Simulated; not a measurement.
# fcc Cu

The numbers are results of PBEsol (plane waves, PAW), not measurements.

Run with plane-wave cutoff 520 eV, 30×30×30 k mesh, Fermi–Dirac smearing of a width set by the program, no spin polarisation, scalar-relativistic PAW data made under PBE.

Cell (relaxed at this level):

```xyz
1
Lattice="0.0000 1.7816 1.7816 1.7816 0.0000 1.7816 1.7816 1.7816 0.0000" Properties=species:S:1:pos:R:3 pbc="T T T"
Cu     0.0000     0.0000     0.0000
```

```yaml
elastic constant C11: 211 GPa
elastic constant C12: 147 GPa
elastic constant C44: 95.9 GPa
Voigt–Reuss–Hill bulk modulus: 168 GPa
polycrystal shear modulus (Hill average): 61.9 GPa
young_modulus: 165 GPa
poisson_ratio: 0.336
```

Measured, for comparison: elastic constant C11 176 GPa, elastic constant C12 125 GPa, elastic constant C44 81.8 GPa (0 K, extrapolated to 0 K; zero-point effects included; as tabulated in Malica and Corso (2021), arXiv:2109.00459). Computed (rounded) less measured: elastic constant C11 +20 %, elastic constant C12 +18 %, elastic constant C44 +17 %.

Elastic constants are with the ions relaxed.

The computed numbers hold no vibrational or temperature effects.
